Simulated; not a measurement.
# The oxygen atom (triplet): from Hartree-Fock to the top rungs, aug-cc-pVTZ, part 2 of 2

Gaussian basis; aug-cc-pVTZ, core rule «outside noble gas», up to 1 orbitals frozen. The steps go on from the part before.

## 10. CASSCF and MRCISD+Q(relaxed), 6 electrons in 4 orbitals

in.yaml reads:

```yaml
crystal:
  periodic: [false, false, false]
  atoms:
    - {symbol: O, position_ang: [0.000000, 0.000000, 0.000000]}
basis:
  gaussian: {orbitals: aug-cc-pVTZ}
magnetization: {spin_polarized: false, initial_magnetization: 2}
correlation: {method: fic_mrcisd_q_relaxed, electrons: outside_noble_gas, active_space: {window: {electrons: 6, orbitals: 4}, shells: [{species: O, l: s, shell: 2}, {species: O, l: p, shell: 2}]}}
```

Started as:

```bash
> dft run in.yaml --threads 1 --pin off --events-out ev --progress --plain --max-ram 2393MiB
```

The log of the run, cut to the lines that bear on the results:

```text
Functional definition: HF
  name "HF"
  cite "Fock, Z. Phys. 61, 126 (1930) doi:10.1007/BF01340294"
  parent pbe
[...]
444 factors; integrals over basis functions are off by at most 2.0e-8 eV
[...]
mean field -2035.58879355 eV, -74.8065083912 hartree, gradient 2.6e-6 eV, S^2 2.000000; 3 other end points of the search recorded, 0 dependent functions left out
reference -2035.58879355 eV, -74.8065083912 hartree; 5, 3 occupied and 41, 43 virtual orbitals, 444 factors
state -2035.58879355 eV, -74.8065083912 hartree
contracted CI cycle   1: correlation 0.00000000 eV, 0.0000000000 hartree, residual 2.74e1 eV
contracted CI cycle   2: correlation -4.42189062 eV, -0.1625014828 hartree, residual 3.06e0 eV
contracted CI cycle   3: correlation -4.49582402 eV, -0.1652184853 hartree, residual 5.91e-1 eV
contracted CI cycle   4: correlation -4.49988645 eV, -0.1653677768 hartree, residual 1.47e-1 eV
contracted CI cycle   5: correlation -4.50013402 eV, -0.1653768749 hartree, residual 3.89e-2 eV
contracted CI cycle   6: correlation -4.50014981 eV, -0.1653774551 hartree, residual 9.35e-3 eV
contracted CI cycle   7: correlation -4.50015060 eV, -0.1653774842 hartree, residual 1.80e-3 eV
contracted CI cycle   8: correlation -4.50015063 eV, -0.1653774853 hartree, residual 3.48e-4 eV
state -2035.58879355 eV, -74.8065083912 hartree; corrected -2040.26803958 eV, -74.9784675114 hartree
Total energy: -2040.26803958 eV, -74.9784675114 hartree
Checks for a lower state left out: starts, orbital_swaps
```

It took 0.48 s on 1 thread of Intel Xeon 6975P-C, shared host.

From the report: 2 determinants; active occupations 2.00, 2.00, 1.00, 1.00.

## 11. CASSCF and NEVPT4(SD), 6 electrons in 4 orbitals

in.yaml reads:

```yaml
crystal:
  periodic: [false, false, false]
  atoms:
    - {symbol: O, position_ang: [0.000000, 0.000000, 0.000000]}
basis:
  gaussian: {orbitals: aug-cc-pVTZ}
magnetization: {spin_polarized: false, initial_magnetization: 2}
correlation: {method: fic_nevpt4_sd, electrons: outside_noble_gas, active_space: {window: {electrons: 6, orbitals: 4}, shells: [{species: O, l: s, shell: 2}, {species: O, l: p, shell: 2}]}}
```

Same command.

The log of the run:

```text
Functional definition: HF
  name "HF"
  cite "Fock, Z. Phys. 61, 126 (1930) doi:10.1007/BF01340294"
  parent pbe
  exchange = exact_x
  correlation = 0
444 factors; integrals over basis functions are off by at most 2.0e-8 eV
mean field evaluation 1: about -2035.1326 eV, gradient 9.9e0 eV
mean field evaluation 2: about -2035.1326 eV, gradient 9.9e0 eV
mean field evaluation 4: about -2035.5862 eV, gradient 1.0e0 eV
mean field evaluation 8: about -2035.5888 eV, gradient 3.5e-4 eV
mean field evaluation 16: about -2035.5888 eV, gradient 1.3e-6 eV
mean field -2035.58879355 eV, -74.8065083912 hartree, gradient 2.6e-6 eV, S^2 2.000000; 3 other end points of the search recorded, 0 dependent functions left out
reference -2035.58879355 eV, -74.8065083912 hartree; 5, 3 occupied and 41, 43 virtual orbitals, 444 factors
state -2035.58879355 eV, -74.8065083912 hartree
state -2035.58879355 eV, -74.8065083912 hartree; corrected -2040.20930487 eV, -74.9763090504 hartree
Total energy: -2040.20930487 eV, -74.9763090504 hartree
Checks for a lower state left out: starts, orbital_swaps
```

Run time: 0.39 s. Hardware: 1 thread of Intel Xeon 6975P-C, shared host.

From the report: 2 determinants; active occupations 2.00, 2.00, 1.00, 1.00.

## 12. CASSCF and NEVPT2, 6 electrons in 4 orbitals

in.yaml reads:

```yaml
crystal:
  periodic: [false, false, false]
  atoms:
    - {symbol: O, position_ang: [0.000000, 0.000000, 0.000000]}
basis:
  gaussian: {orbitals: aug-cc-pVTZ}
magnetization: {spin_polarized: false, initial_magnetization: 2}
correlation: {method: sc_nevpt2, electrons: outside_noble_gas, active_space: {window: {electrons: 6, orbitals: 4}, shells: [{species: O, l: s, shell: 2}, {species: O, l: p, shell: 2}]}}
```

The command is unchanged.

The log of the run:

```text
Functional definition: HF
  name "HF"
  cite "Fock, Z. Phys. 61, 126 (1930) doi:10.1007/BF01340294"
  parent pbe
  exchange = exact_x
  correlation = 0
444 factors; integrals over basis functions are off by at most 2.0e-8 eV
mean field evaluation 1: about -2035.1326 eV, gradient 9.9e0 eV
mean field evaluation 2: about -2035.1326 eV, gradient 9.9e0 eV
mean field evaluation 4: about -2035.5862 eV, gradient 1.0e0 eV
mean field evaluation 8: about -2035.5888 eV, gradient 3.5e-4 eV
mean field evaluation 16: about -2035.5888 eV, gradient 1.3e-6 eV
mean field -2035.58879355 eV, -74.8065083912 hartree, gradient 2.6e-6 eV, S^2 2.000000; 3 other end points of the search recorded, 0 dependent functions left out
reference -2035.58879355 eV, -74.8065083912 hartree; 5, 3 occupied and 41, 43 virtual orbitals, 444 factors
state -2035.58879355 eV, -74.8065083912 hartree
state -2035.58879355 eV, -74.8065083912 hartree; corrected -2039.44655320 eV, -74.9482784437 hartree
Total energy: -2039.44655320 eV, -74.9482784437 hartree
Checks for a lower state left out: starts, orbital_swaps
```

It took 0.24 s on 1 thread of Intel Xeon 6975P-C, shared host.

From the report: 2 determinants; active occupations 2.00, 2.00, 1.00, 1.00.

## 13. How many determinants matter

Natural occupations of the CASSCF valence state about the gap (report; correlated orbitals 1 to 4): 2.000, 2.000, 1.000, 1.000. The count of effectively unpaired electrons, Σ n²(2 − n)², is 2.00; a single determinant of this spin has 2.

## 14. All levels against the top one

The yardstick is UCCSDT(Q), where the cluster series has nearly closed. Rows without a time come out of other runs: HF, MP2 and CCSD of CCSD(T), CCSDT of CCSDT(Q), CASSCF and MRCISD of the multireference runs.

Differences are taken before rounding.

```
                   method  energy from the lowest RHF (kJ/mol)  from UCCSDT(Q) (kJ/mol)    time
                      RHF                                  0.0                   +453.9        
                      UHF                                -17.0                   +436.9        
                     RMP2                               -401.4                    +52.5        
                     UMP2                               -401.1                    +52.7        
                     CISD                               -436.7                    +17.1     2 s
                    RCCSD                               -443.3                    +10.6        
                    UCCSD                               -443.7                    +10.1        
                 RCCSD(T)                               -452.5                     +1.4  0.75 s
                 UCCSD(T)                               -452.8                     +1.1  0.63 s
                  BCCD(T)                               -452.5                     +1.4  0.96 s
                   RCCSDT                               -453.4                     +0.4        
                   UCCSDT                               -453.7                     +0.2        
                RCCSDT(Q)                               -453.6                     +0.3    12 s
                UCCSDT(Q)                               -453.9                        0    11 s
           CASSCF valence                                  0.0                   +453.9        
           NEVPT2 valence                               -372.2                    +81.6  0.24 s
       NEVPT4(SD) valence                               -445.8                     +8.0  0.39 s
           MRCISD valence                               -434.2                    +19.7        
         MRCISD+Q valence                               -451.5                     +2.4  0.45 s
MRCISD+Q(relaxed) valence                               -451.5                     +2.4  0.48 s
```

Among the levels timed on like hardware and quicker than the yardstick, those that no quicker one beats, quickest first: NEVPT2 valence (0.24 s, +81.6 kJ/mol); NEVPT4(SD) valence (0.39 s, +8.0 kJ/mol); MRCISD+Q valence (0.45 s, +2.4 kJ/mol); UCCSD(T) (0.63 s, +1.1 kJ/mol). 

## 15. What came out

The summary covers parts 1 to 2.

```
                         quantity                                                                                                value
   UCCSDT(Q) below the RHF energy                                                                                           -4.7039 eV
              RMP2 from UCCSDT(Q)                                                                                         +52.5 kJ/mol
              UMP2 from UCCSDT(Q)                                                                                         +52.7 kJ/mol
             RCCSD from UCCSDT(Q)                                                                                         +10.6 kJ/mol
          RCCSD(T) from UCCSDT(Q)                                                                                          +1.4 kJ/mol
          UCCSD(T) from UCCSDT(Q)                                                                                          +1.1 kJ/mol
         RCCSDT(Q) from UCCSDT(Q)                                                                                          +0.3 kJ/mol
    NEVPT2 valence from UCCSDT(Q)                                                                                         +81.6 kJ/mol
NEVPT4(SD) valence from UCCSDT(Q)                                                                                          +8.0 kJ/mol
  MRCISD+Q valence from UCCSDT(Q)                                                                                          +2.4 kJ/mol
levels within 1 kcal/mol (43 meV)  RCCSD(T), UCCSD(T), BCCD(T), RCCSDT, UCCSDT, RCCSDT(Q), MRCISD+Q valence, MRCISD+Q(relaxed) valence
                    T1 diagnostic                                                                                                0.017
   effectively unpaired electrons                                                                                                 2.00
```

What this shows: RCCSD(T) lands +1.4 kJ/mol from the yardstick (0.3 % of the correlation energy). One determinant dominates. Of the multireference levels listed MRCISD+Q valence comes nearest in total energy (+2.4 kJ/mol), which doesn't show that its space is the better one. These misses are within one basis, not against nature; the frozen cores of restricted and unrestricted runs differ, which can shift their rows.
